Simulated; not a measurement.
In plane-wave PAW PBE, Pd in the fcc (Cu type) structure (Fm-3m) relaxes to a = 3.943 Å. Pd has 12 nearest neighbours from 2.79 Å (cuboctahedral).

Electronic character: metallic (no gap). The magnetic state found is weakly ferromagnetic. Real Pd is a paramagnet close to the ferromagnetic instability, and PBE tips it over.

The bulk modulus is 166 GPa.

Measured, for comparison: a (Å) 3.876 [static lattice; 0 K; as given in Daniel Mejia-Rodriguez, S. B. Trickey, Physical review. B. (2018), arXiv:1807.09216] against 3.943; B₀ (GPa) 195 [static lattice; 0 K; as given in Vázquez-Parga, Fernández-Martínez, Viñes, J. Chem. Theory Comput. (2023), doi:10.1021/acs.jctc.3c00612] against 166. The calculation is for a static lattice.

The PBE relaxation kept the symmetry of its start. The final state is ferromagnetic, the only order run, not a proven ground state. The cell computed holds one magnetic atom, so no antiferromagnetic order was within reach. Scalar-relativistic: spin–orbit coupling is off unless named, which matters more the heavier the elements.

Potentials: the earlier of the program's two PAW sets.
